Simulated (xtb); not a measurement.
xtb input (GFN2-xTB):

```bash
xtb mol.xyz --gfn 2 --ohess tight --chrg 0 --uhf 0
```
mol.xyz:
```
5

Si     0.02909145     0.00199542    -0.01114635
Cl     1.13517723     1.18991353     1.20175504
Cl    -1.14908302    -1.19781557     1.15205218
Cl     1.17955670    -1.17556579    -1.15464289
Cl    -1.18808636     1.19392703    -1.17693749
```

Output:

```
           -------------------------------------------------
          |                Calculation Setup                |
           -------------------------------------------------

           -------------------------------------------------
          |                 G F N 2 - x T B                 |
           -------------------------------------------------

        Reference                      10.1021/acs.jctc.8b01176
      * Hamiltonian:
        H0-scaling (s, p, d)           1.850000    2.230000    2.230000
        zeta-weighting                 0.500000
      * Dispersion:
        s8                             2.700000
        a1                             0.520000
        a2                             5.000000
        s9                             5.000000
      * Repulsion:
        kExp                           1.500000    1.000000
        rExp                           1.000000
      * Coulomb:
        alpha                          2.000000
        third order                    shell-resolved
        anisotropic                    true
        a3                             3.000000
        a5                             4.000000
        cn-shift                       1.200000
        cn-exp                         4.000000
        max-rad                        5.000000

          ...................................................
          :                      SETUP                      :
          :.................................................:
          :  # basis functions                  50          :
          :  # atomic orbitals                  45          :
          :  # shells                           15          :
          :  # electrons                        32          :
          :  max. iterations                   250          :
          :  Hamiltonian                  GFN2-xTB          :
          :  restarted?                      false          :
          :  GBSA solvation                  false          :
          :  PC potential                    false          :
          :  electronic temp.          300.0000000     K    :
          :  accuracy                    1.0000000          :
          :  -> integral cutoff          0.2500000E+02      :
          :  -> integral neglect         0.1000000E-07      :
          :  -> SCF convergence          0.1000000E-05 Eh   :
          :  -> wf. convergence          0.1000000E-03 e    :
          :  Broyden damping             0.4000000          :
          :  net charge                          0          :
          :  unpaired electrons                  0          :
          ...................................................

 iter      E             dE          RMSdq      gap      omega  full diag
   1    -19.9845721 -0.199846E+02  0.699E+00    8.27       0.0  T
   2    -20.0633931 -0.788211E-01  0.380E+00    6.33       1.0  T
   3    -20.0894963 -0.261032E-01  0.245E+00    7.38       1.0  T
   4    -20.1056003 -0.161040E-01  0.119E+00    6.47       1.0  T
   5    -20.0992208  0.637951E-02  0.162E+00    6.36       1.0  T
   6    -20.1122312 -0.130105E-01  0.286E-01    6.71       1.0  T
[...]
          |                Geometry Summary                 |
           -------------------------------------------------

      molecular mass/u    :      169.8972490
   center of mass at/Å    :        0.0014273       0.0025291       0.0022492
  moments of inertia/u·Å² :        0.3830517E+03   0.3833867E+03   0.3839776E+03
rotational constants/cm⁻¹ :        0.4400876E-01   0.4397031E-01   0.4390264E-01

 * 4 selected distances

     #   Z          #   Z                                           value/Å
     1  14 Si       2  17 Cl                                      2.0141336
     1  14 Si       3  17 Cl                                      2.0137585
     1  14 Si       4  17 Cl                                      2.0146652 (max)
     1  14 Si       5  17 Cl                                      2.0133930 (min)

 * 1 distinct bonds (by element types)

   Z      Z             #   av. dist./Å        max./Å        min./Å
  14 Si  17 Cl          4     2.0139876     2.0146652     2.0133930

           -------------------------------------------------
          |               Frequency Printout                |
           -------------------------------------------------
 projected vibrational frequencies (cm⁻¹)
eigval :       -0.00    -0.00    -0.00     0.00     0.00     0.00
eigval :      111.22   111.38   172.90   172.93   173.06   379.27
eigval :      511.89   512.97   514.30
 reduced masses (amu)
   1: 35.07   2: 34.37   3: 34.59   4: 35.15   5: 34.97   6: 34.91   7: 35.45   8: 35.45
   9: 34.02  10: 34.02  11: 34.01  12: 35.45  13: 30.74  14: 30.74  15: 30.74
 IR intensities (km·mol⁻¹)
   1:  0.00   2:  0.00   3:  0.00   4:  0.00   5:  0.00   6:  0.00   7:  0.00   8:  0.00
   9: 20.84  10: 20.85  11: 20.80  12:  0.00  13: 56.65  14: 56.69  15: 56.80
 Raman intensities (Ä⁴*amu⁻¹)
   1:  0.00   2:  0.00   3:  0.00   4:  0.00   5:  0.00   6:  0.00   7:  0.00   8:  0.00
Molecule has the following symmetry elements: 4*(C3) 3*(C2) 3*(S4) 6*(sigma)
It seems to be the Td point group
   9:  0.00  10:  0.00  11:  0.00  12:  0.00  13:  0.00  14:  0.00  15:  0.00
 output can be read by thermo (or use thermo option).
 writing <g98.out> molden fake output.
 recommended (thermochemical) frequency scaling factor: 1.0
           -------------------------------------------------
          |             Thermodynamic Functions             |
           -------------------------------------------------

td  symmetry found (for desy threshold:  0.10E+00) used in thermo

          ...................................................
          :                      SETUP                      :
          :.................................................:
          :  # frequencies                           9      :
          :  # imaginary freq.                       0      :
          :  linear?                             false      :
          :  only rotor calc.                    false      :
          :  symmetry                               td      :
          :  rotational number                      12      :
          :  scaling factor                  1.0000000      :
          :  rotor cutoff                   50.0000000 cm⁻¹ :
          :  imag. cutoff                  -20.0000000 cm⁻¹ :
          :.................................................:

    mode    ω/cm⁻¹     T·S(HO)/kcal·mol⁻¹    T·S(FR)/kcal·mol⁻¹   T·S(vib)
   ------------------------------------------------------------------------
       1    111.22    -0.96822 ( 96.08%)    -0.81958 (  3.92%)    -0.96239
       2    111.38    -0.96739 ( 96.10%)    -0.81915 (  3.90%)    -0.96161
       3    172.90    -0.71667 ( 99.31%)    -0.68893 (  0.69%)    -0.71648
       4    172.93    -0.71656 ( 99.31%)    -0.68887 (  0.69%)    -0.71637
       5    173.06    -0.71615 ( 99.31%)    -0.68866 (  0.69%)    -0.71596
   ------------------------------------------------------------------------

   temp. (K)  partition function   enthalpy   heat capacity  entropy
                                   cal/mol     cal/K/mol   cal/K/mol   J/K/mol
 298.15  VIB   49.5                 2644.006     14.593     16.582
         ROT  0.478E+05              888.752      2.981     24.393
         INT  0.237E+07             3532.758     17.574     40.975
         TR   0.214E+28             1481.254      4.968     41.279
         TOT                        5014.0119    22.5418    82.2544   344.1526

       T/K    H(0)-H(T)+PV         H(T)/Eh          T*S/Eh         G(T)/Eh
   ------------------------------------------------------------------------
    298.15    0.799034E-02    0.140501E-01    0.390817E-01   -0.250316E-01
   ------------------------------------------------------------------------

         :::::::::::::::::::::::::::::::::::::::::::::::::::::
         ::                  THERMODYNAMIC                  ::
         :::::::::::::::::::::::::::::::::::::::::::::::::::::
         :: total free energy         -20.114554721431 Eh   ::
         ::.................................................::
         :: total energy              -20.089523097080 Eh   ::
         :: zero point energy           0.006059777183 Eh   ::
         :: G(RRHO) w/o ZPVE           -0.031091401534 Eh   ::
         :: G(RRHO) contrib.           -0.025031624350 Eh   ::
         :::::::::::::::::::::::::::::::::::::::::::::::::::::

optimized geometry written to: xtbopt.xyz

           -------------------------------------------------
          | TOTAL ENERGY              -20.089523097080 Eh   |
          | TOTAL ENTHALPY            -20.075472983304 Eh   |
          | TOTAL FREE ENERGY         -20.114554721431 Eh   |
          | GRADIENT NORM               0.000549071087 Eh/α |
          | HOMO-LUMO GAP               7.132770125297 eV   |
           -------------------------------------------------

------------------------------------------------------------------------
------------------------------------------------------------------------
 total:
Note: The following floating-point exceptions are signalling: IEEE_UNDERFLOW_FLAG IEEE_DENORMAL
normal termination of xtb
 SCF:
 ANC optimizer:
 analytical hessian:
```
